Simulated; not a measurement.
# BH₂+ (singlet): wB97M-V, B2PLYP, RKS PBE0 over a scan of the distance B1–H2, aug-cc-pVTZ, part 2 of 3

Gaussian basis; aug-cc-pVTZ, all electrons in the functionals, frozen cores in the correlation of double hybrids and RPA. Earlier steps stand in the parts before.

## Step 11: wB97M-V, 3.261 Å

Input file in.yaml:

```yaml
crystal:
  periodic: [false, false, false]
  atoms:
    - {symbol: B, position_ang: [0.000000, 0.000000, 0.693940]}
    - {symbol: H, position_ang: [0.000000, 0.000000, -2.567060]}
    - {symbol: H, position_ang: [0.000000, 0.000000, 1.873121]}
basis:
  gaussian: {orbitals: aug-cc-pVTZ}
total_charge: 1
magnetization: {spin_polarized: true, initial_magnetization: 0}
hamiltonian: {xc: {name: wB97M-V}}
output: {orbitals: {seedname: orbitals}}
```

Started as:

```bash
> dft run in.yaml --threads 1 --pin off --events-out ev --progress --plain --max-ram 2393MiB
```

Standard output, cut to the lines that bear on the results:

```text
Functional definition: wB97M-V
  name "wB97M-V"
  cite "Mardirossian & Head-Gordon, J. Chem. Phys. 144, 214110 (2016) doi:10.1063/1.4952647"
  cite "Becke, J. Chem. Phys. 107, 8554 (1997) doi:10.1063/1.475007"
  cite "Vydrov & Van Voorhis, J. Chem. Phys. 133, 244103 (2010) doi:10.1063/1.3521275"
  # Of w^i u^j: cxij and so on, Table III.
[...]
  gx(w, u) = 1 - cx + cx01*u + cx10*w
[...]
      + integral(e_c_pw_mod_opposite_spin*gos(b97_w_opposite, b97_u_opposite)) + vv10(b, c)
363 factors; their error is unknown
179 factors; integrals over basis functions are off by at most 8.4e-5 eV
[...]
mean field -691.88030961 eV, -25.4261324048 hartree, gradient 1.7e-5 eV, S^2 0.820715; 3 other end points of the search recorded, 0 dependent functions left out
reference -691.88035328 eV, -25.4261340098 hartree; 3, 3 occupied and 89, 89 virtual orbitals, 363 factors
Total energy: -691.88035328 eV, -25.4261340098 hartree
```

Wall time 20 s (1 thread of Arm Neoverse V2, shared host).

From the report: ⟨S²⟩ of the determinant 0.821 (pure singlet: 0.00). The determinant is far from a pure spin state, so its energy mixes those of several spin states (harmless only where they are near-degenerate, as at dissociation).

From 1.179 Å: +117.9 kcal/mol.

## Step 12: wB97M-V, 4.099 Å

Input file in.yaml:

```yaml
crystal:
  periodic: [false, false, false]
  atoms:
    - {symbol: B, position_ang: [0.000000, 0.000000, 0.973273]}
    - {symbol: H, position_ang: [0.000000, 0.000000, -3.125727]}
    - {symbol: H, position_ang: [0.000000, 0.000000, 2.152454]}
basis:
  gaussian: {orbitals: aug-cc-pVTZ}
total_charge: 1
magnetization: {spin_polarized: true, initial_magnetization: 0}
hamiltonian: {xc: {name: wB97M-V}}
output: {forces: true, orbitals: {seedname: orbitals}}
```

The command is unchanged.

Standard output:

```text
Functional definition: wB97M-V
  name "wB97M-V"
  cite "Mardirossian & Head-Gordon, J. Chem. Phys. 144, 214110 (2016) doi:10.1063/1.4952647"
  cite "Becke, J. Chem. Phys. 107, 8554 (1997) doi:10.1063/1.475007"
  cite "Vydrov & Van Voorhis, J. Chem. Phys. 133, 244103 (2010) doi:10.1063/1.3521275"
  # Of w^i u^j: cxij and so on, Table III.
  parameter omega = 0.3/bohr
  parameter cx = 0.15
  parameter cx01 = 1.007
  parameter cx10 = 0.259
  parameter css00 = 0.443
  parameter css04 = -1.437
  parameter css10 = -4.535
  parameter css20 = -3.390
  parameter css43 = 4.278
  parameter cos00 = 1.000
  parameter cos10 = 1.358
  parameter cos20 = 2.924
  parameter cos21 = -8.812
  parameter cos60 = -1.390
  parameter cos61 = 9.142
  parameter b = 6.0
  parameter c = 0.01
  gx(w, u) = 1 - cx + cx01*u + cx10*w
  gss(w, u) = css00 + css04*u^4 + css10*w + css20*w^2 + css43*w^4*u^3
  gos(w, u) = cos00 + cos10*w + (cos20 + cos21*u)*w^2 + (cos60 + cos61*u)*w^6
  exchange = spin_sum(e_x_unif_sr(omega)*gx(b97_w, b97_u_x)) + cx*exact_x_sr(omega) + exact_x_lr(omega)
  correlation = spin_sum(e_c_pw_mod_same_spin*gss(b97_w, b97_u_same))
      + integral(e_c_pw_mod_opposite_spin*gos(b97_w_opposite, b97_u_opposite)) + vv10(b, c)
363 factors; their error is unknown
179 factors; integrals over basis functions are off by at most 8.2e-5 eV
mean field evaluation 1: about -687.2640 eV, gradient 1.2e1 eV
mean field evaluation 2: about -672.8555 eV, gradient 2.1e1 eV
mean field evaluation 4: about -689.0655 eV, gradient 9.0e0 eV
mean field evaluation 8: about -690.0584 eV, gradient 1.2e0 eV
mean field evaluation 16: about -690.0612 eV, gradient 3.3e-4 eV
mean field evaluation 32: about -691.6854 eV, gradient 2.2e-4 eV
mean field evaluation 64: about -691.6560 eV, gradient 1.3e0 eV
mean field -691.68542279 eV, -25.4189704462 hartree, gradient 2.8e-5 eV, S^2 0.936294; 5 other end points of the search recorded, 0 dependent functions left out
the calculation of the forces begins
reference -691.68547669 eV, -25.4189724269 hartree; 3, 3 occupied and 89, 89 virtual orbitals, 363 factors
Total energy: -691.68547669 eV, -25.4189724269 hartree
Atom 0 at     0.000000     0.000000     0.973273 Å, force    -0.000000     0.000000    -0.619592 eV/Å
Atom 1 at     0.000000     0.000000    -3.125727 Å, force     0.000000     0.000000     0.111157 eV/Å
Atom 2 at     0.000000     0.000000     2.152454 Å, force     0.000000     0.000000     0.508435 eV/Å
Dipole moment:     0.000000    -0.000000     0.310186 e Å
```

Wall time 9.5 s (1 thread of Arm Neoverse V2, shared host).

From the report: ⟨S²⟩ of the determinant 0.936 (pure singlet: 0.00). The determinant is far from a pure spin state, so its energy mixes those of several spin states (harmless only where they are near-degenerate, as at dissociation).

From 1.179 Å: +122.4 kcal/mol.

## Step 13: B2PLYP, 0.961 Å

Input file in.yaml:

```yaml
crystal:
  periodic: [false, false, false]
  atoms:
    - {symbol: B, position_ang: [0.000000, 0.000000, -0.072727]}
    - {symbol: H, position_ang: [0.000000, 0.000000, -1.033727]}
    - {symbol: H, position_ang: [0.000000, 0.000000, 1.106454]}
basis:
  gaussian: {orbitals: aug-cc-pVTZ}
total_charge: 1
hamiltonian: {xc: {name: B2PLYP}}
correlation: {electrons: outside_noble_gas}
```

Same command.

Standard output, cut to the lines that bear on the results:

```text
Functional definition: B2PLYP
  name "B2PLYP"
  cite "Grimme, J. Chem. Phys. 124, 034108 (2006) doi:10.1063/1.2148954"
  cite "Becke, Phys. Rev. A 38, 3098 (1988) doi:10.1103/PhysRevA.38.3098"
  cite "Lee, Yang & Parr, Phys. Rev. B 37, 785 (1988) doi:10.1103/PhysRevB.37.785"
[...]
516 factors; integrals over basis functions are off by at most 1.4e-3 eV
[...]
mean field -695.33093817 eV, -25.5529406654 hartree, gradient 1.9e-6 eV, S^2 0.000000; 0 other end points of the search recorded, 0 dependent functions left out
1 core orbitals not correlated: weight in the atoms' cores, before any rotation towards them, 1.000 or more for the frozen orbitals, at most 0.000 for the correlated occupied ones
reference -695.33102559 eV, -25.5529438780 hartree; 2, 2 occupied and 89, 89 virtual orbitals, 516 factors
second order -2.24823663 eV of doubles, -0.00000000 eV of singles
Total energy: -695.93804948 eV, -25.5752515945 hartree
```

Run time: 0.91 s. Hardware: 1 thread of Arm Neoverse V2, shared host.

## Step 14: B2PLYP, 1.070 Å

Input file in.yaml:

```yaml
crystal:
  periodic: [false, false, false]
  atoms:
    - {symbol: B, position_ang: [0.000000, 0.000000, -0.036394]}
    - {symbol: H, position_ang: [0.000000, 0.000000, -1.106394]}
    - {symbol: H, position_ang: [0.000000, 0.000000, 1.142787]}
basis:
  gaussian: {orbitals: aug-cc-pVTZ}
total_charge: 1
hamiltonian: {xc: {name: B2PLYP}}
correlation: {electrons: outside_noble_gas}
```

Same command.

Standard output, cut to the lines that bear on the results:

```text
Functional definition: B2PLYP
  name "B2PLYP"
  cite "Grimme, J. Chem. Phys. 124, 034108 (2006) doi:10.1063/1.2148954"
  cite "Becke, Phys. Rev. A 38, 3098 (1988) doi:10.1103/PhysRevA.38.3098"
  cite "Lee, Yang & Parr, Phys. Rev. B 37, 785 (1988) doi:10.1103/PhysRevB.37.785"
[...]
516 factors; integrals over basis functions are off by at most 1.4e-3 eV
[...]
mean field -696.03828695 eV, -25.5789352537 hartree, gradient 6.0e-6 eV, S^2 0.000000; 0 other end points of the search recorded, 0 dependent functions left out
1 core orbitals not correlated: weight in the atoms' cores, before any rotation towards them, 1.000 or more for the frozen orbitals, at most 0.000 for the correlated occupied ones
reference -696.03837527 eV, -25.5789384993 hartree; 2, 2 occupied and 89, 89 virtual orbitals, 516 factors
second order -2.25902360 eV of doubles, -0.00000000 eV of singles
Total energy: -696.64831164 eV, -25.6013532475 hartree
```

Wall time 0.87 s (1 thread of Arm Neoverse V2, shared host).

## Step 15: B2PLYP, 1.179 Å

Input file in.yaml:

```yaml
crystal:
  periodic: [false, false, false]
  atoms:
    - {symbol: B, position_ang: [0.000000, 0.000000, 0.000000]}
    - {symbol: H, position_ang: [0.000000, 0.000000, -1.179181]}
    - {symbol: H, position_ang: [0.000000, 0.000000, 1.179181]}
basis:
  gaussian: {orbitals: aug-cc-pVTZ}
total_charge: 1
hamiltonian: {xc: {name: B2PLYP}}
correlation: {electrons: outside_noble_gas}
```

Launched as before.

Standard output, cut to the lines that bear on the results:

```text
Functional definition: B2PLYP
  name "B2PLYP"
  cite "Grimme, J. Chem. Phys. 124, 034108 (2006) doi:10.1063/1.2148954"
  cite "Becke, Phys. Rev. A 38, 3098 (1988) doi:10.1103/PhysRevA.38.3098"
  cite "Lee, Yang & Parr, Phys. Rev. B 37, 785 (1988) doi:10.1103/PhysRevB.37.785"
[...]
516 factors; integrals over basis functions are off by at most 1.5e-3 eV
[...]
mean field -696.19723282 eV, -25.5847764067 hartree, gradient 5.8e-6 eV, S^2 0.000000; 0 other end points of the search recorded, 0 dependent functions left out
1 core orbitals not correlated: weight in the atoms' cores, before any rotation towards them, 1.000 or more for the frozen orbitals, at most 0.000 for the correlated occupied ones
reference -696.19732269 eV, -25.5847797093 hartree; 2, 2 occupied and 89, 89 virtual orbitals, 516 factors
second order -2.28058945 eV of doubles, -0.00000000 eV of singles
Total energy: -696.81308184 eV, -25.6074084407 hartree
```

Wall time 0.88 s (1 thread of Arm Neoverse V2, shared host).

## Step 16: B2PLYP, 1.273 Å

Input file in.yaml:

```yaml
crystal:
  periodic: [false, false, false]
  atoms:
    - {symbol: B, position_ang: [0.000000, 0.000000, 0.031273]}
    - {symbol: H, position_ang: [0.000000, 0.000000, -1.241727]}
    - {symbol: H, position_ang: [0.000000, 0.000000, 1.210454]}
basis:
  gaussian: {orbitals: aug-cc-pVTZ}
total_charge: 1
hamiltonian: {xc: {name: B2PLYP}}
correlation: {electrons: outside_noble_gas}
```

Launched as before.

Standard output, cut to the lines that bear on the results:

```text
Functional definition: B2PLYP
  name "B2PLYP"
  cite "Grimme, J. Chem. Phys. 124, 034108 (2006) doi:10.1063/1.2148954"
  cite "Becke, Phys. Rev. A 38, 3098 (1988) doi:10.1103/PhysRevA.38.3098"
  cite "Lee, Yang & Parr, Phys. Rev. B 37, 785 (1988) doi:10.1103/PhysRevB.37.785"
[...]
518 factors; integrals over basis functions are off by at most 1.5e-3 eV
[...]
mean field -696.06929993 eV, -25.5800749598 hartree, gradient 5.3e-6 eV, S^2 0.000000; 0 other end points of the search recorded, 0 dependent functions left out
1 core orbitals not correlated: weight in the atoms' cores, before any rotation towards them, 1.000 or more for the frozen orbitals, at most 0.000 for the correlated occupied ones
reference -696.06939180 eV, -25.5800783360 hartree; 2, 2 occupied and 89, 89 virtual orbitals, 518 factors
second order -2.30713853 eV of doubles, -0.00000000 eV of singles
Total energy: -696.69231921 eV, -25.6029704958 hartree
```

It took 0.84 s on 1 thread of Arm Neoverse V2, shared host.

From 1.179 Å: +2.8 kcal/mol.

## Step 17: B2PLYP, 1.449 Å

Input file in.yaml:

```yaml
crystal:
  periodic: [false, false, false]
  atoms:
    - {symbol: B, position_ang: [0.000000, 0.000000, 0.089940]}
    - {symbol: H, position_ang: [0.000000, 0.000000, -1.359060]}
    - {symbol: H, position_ang: [0.000000, 0.000000, 1.269121]}
basis:
  gaussian: {orbitals: aug-cc-pVTZ}
total_charge: 1
hamiltonian: {xc: {name: B2PLYP}}
correlation: {electrons: outside_noble_gas}
```

Same command.

Standard output, cut to the lines that bear on the results:

```text
Functional definition: B2PLYP
  name "B2PLYP"
  cite "Grimme, J. Chem. Phys. 124, 034108 (2006) doi:10.1063/1.2148954"
  cite "Becke, Phys. Rev. A 38, 3098 (1988) doi:10.1103/PhysRevA.38.3098"
  cite "Lee, Yang & Parr, Phys. Rev. B 37, 785 (1988) doi:10.1103/PhysRevB.37.785"
[...]
518 factors; integrals over basis functions are off by at most 1.5e-3 eV
[...]
mean field -695.47800430 eV, -25.5583452462 hartree, gradient 3.0e-6 eV, S^2 0.000000; 0 other end points of the search recorded, 0 dependent functions left out
1 core orbitals not correlated: weight in the atoms' cores, before any rotation towards them, 1.000 or more for the frozen orbitals, at most 0.000 for the correlated occupied ones
reference -695.47809983 eV, -25.5583487566 hartree; 2, 2 occupied and 89, 89 virtual orbitals, 518 factors
second order -2.37647538 eV of doubles, -0.00000000 eV of singles
Total energy: -696.11974818 eV, -25.5819288987 hartree
```

Wall time 0.81 s (1 thread of Arm Neoverse V2, shared host).

From 1.179 Å: +16.0 kcal/mol.

## Step 18: B2PLYP, 1.609 Å

Input file in.yaml:

```yaml
crystal:
  periodic: [false, false, false]
  atoms:
    - {symbol: B, position_ang: [0.000000, 0.000000, 0.143273]}
    - {symbol: H, position_ang: [0.000000, 0.000000, -1.465727]}
    - {symbol: H, position_ang: [0.000000, 0.000000, 1.322454]}
basis:
  gaussian: {orbitals: aug-cc-pVTZ}
total_charge: 1
hamiltonian: {xc: {name: B2PLYP}}
correlation: {electrons: outside_noble_gas}
```

Launched as before.

Standard output, cut to the lines that bear on the results:

```text
Functional definition: B2PLYP
  name "B2PLYP"
  cite "Grimme, J. Chem. Phys. 124, 034108 (2006) doi:10.1063/1.2148954"
  cite "Becke, Phys. Rev. A 38, 3098 (1988) doi:10.1103/PhysRevA.38.3098"
  cite "Lee, Yang & Parr, Phys. Rev. B 37, 785 (1988) doi:10.1103/PhysRevB.37.785"
[...]
521 factors; integrals over basis functions are off by at most 1.6e-3 eV
[...]
mean field -694.76557987 eV, -25.5321641312 hartree, gradient 2.5e-6 eV, S^2 0.000000; 0 other end points of the search recorded, 0 dependent functions left out
1 core orbitals not correlated: weight in the atoms' cores, before any rotation towards them, 1.000 or more for the frozen orbitals, at most 0.000 for the correlated occupied ones
reference -694.76567801 eV, -25.5321677379 hartree; 2, 2 occupied and 89, 89 virtual orbitals, 521 factors
second order -2.46054423 eV of doubles, -0.00000000 eV of singles
Total energy: -695.43002496 eV, -25.5565820378 hartree
```

Wall time 0.9 s (1 thread of Arm Neoverse V2, shared host).

From 1.179 Å: +31.9 kcal/mol.

## Step 19: B2PLYP, 1.850 Å

Input file in.yaml:

```yaml
crystal:
  periodic: [false, false, false]
  atoms:
    - {symbol: B, position_ang: [0.000000, 0.000000, 0.223606]}
    - {symbol: H, position_ang: [0.000000, 0.000000, -1.626394]}
    - {symbol: H, position_ang: [0.000000, 0.000000, 1.402787]}
basis:
  gaussian: {orbitals: aug-cc-pVTZ}
total_charge: 1
magnetization: {spin_polarized: true, initial_magnetization: 0}
hamiltonian: {xc: {name: B2PLYP}}
correlation: {electrons: outside_noble_gas}
```

The command is unchanged.

Standard output, cut to the lines that bear on the results:

```text
Functional definition: B2PLYP
  name "B2PLYP"
  cite "Grimme, J. Chem. Phys. 124, 034108 (2006) doi:10.1063/1.2148954"
  cite "Becke, Phys. Rev. A 38, 3098 (1988) doi:10.1103/PhysRevA.38.3098"
  cite "Lee, Yang & Parr, Phys. Rev. B 37, 785 (1988) doi:10.1103/PhysRevB.37.785"
[...]
521 factors; integrals over basis functions are off by at most 1.3e-3 eV
[...]
mean field -693.64872475 eV, -25.4911204627 hartree, gradient 3.5e-6 eV, S^2 0.000000; 2 other end points of the search recorded, 0 dependent functions left out
1 core orbitals not correlated: weight in the atoms' cores, before any rotation towards them, 1.000 or more for the frozen orbitals, at most 0.000 for the correlated occupied ones
reference -693.64882726 eV, -25.4911242298 hartree; 2, 2 occupied and 89, 89 virtual orbitals, 521 factors
second order -2.62447724 eV of doubles, -0.00000000 eV of singles
Total energy: -694.35743612 eV, -25.5171651249 hartree
```

It took 1.5 s on 1 thread of Arm Neoverse V2, shared host.

From the report: ⟨S²⟩ of the determinant 0.000 (pure singlet: 0.00).

From 1.179 Å: +56.6 kcal/mol.

## Step 20: B2PLYP, 2.208 Å

Input file in.yaml:

```yaml
crystal:
  periodic: [false, false, false]
  atoms:
    - {symbol: B, position_ang: [0.000000, 0.000000, 0.342940]}
    - {symbol: H, position_ang: [0.000000, 0.000000, -1.865060]}
    - {symbol: H, position_ang: [0.000000, 0.000000, 1.522121]}
basis:
  gaussian: {orbitals: aug-cc-pVTZ}
total_charge: 1
magnetization: {spin_polarized: true, initial_magnetization: 0}
hamiltonian: {xc: {name: B2PLYP}}
correlation: {electrons: outside_noble_gas}
```

Same command.

Standard output, cut to the lines that bear on the results:

```text
Functional definition: B2PLYP
  name "B2PLYP"
  cite "Grimme, J. Chem. Phys. 124, 034108 (2006) doi:10.1063/1.2148954"
  cite "Becke, Phys. Rev. A 38, 3098 (1988) doi:10.1103/PhysRevA.38.3098"
  cite "Lee, Yang & Parr, Phys. Rev. B 37, 785 (1988) doi:10.1103/PhysRevB.37.785"
[...]
514 factors; integrals over basis functions are off by at most 1.6e-3 eV
[...]
mean field -692.35403972 eV, -25.4435416653 hartree, gradient 1.4e-6 eV, S^2 0.373242; 2 other end points of the search recorded, 0 dependent functions left out
1 core orbitals not correlated: weight in the atoms' cores, before any rotation towards them, 1.000 or more for the frozen orbitals, at most 0.000 for the correlated occupied ones
reference -692.35414994 eV, -25.4435457160 hartree; 2, 2 occupied and 89, 89 virtual orbitals, 514 factors
second order -2.08805738 eV of doubles, -0.00000000 eV of singles
Total energy: -692.91792544 eV, -25.4642640832 hartree
```

It took 2.3 s on 1 thread of Arm Neoverse V2, shared host.

From the report: ⟨S²⟩ of the determinant 0.373 (pure singlet: 0.00).

From 1.179 Å: +89.8 kcal/mol.

[end of part 2 of 3]
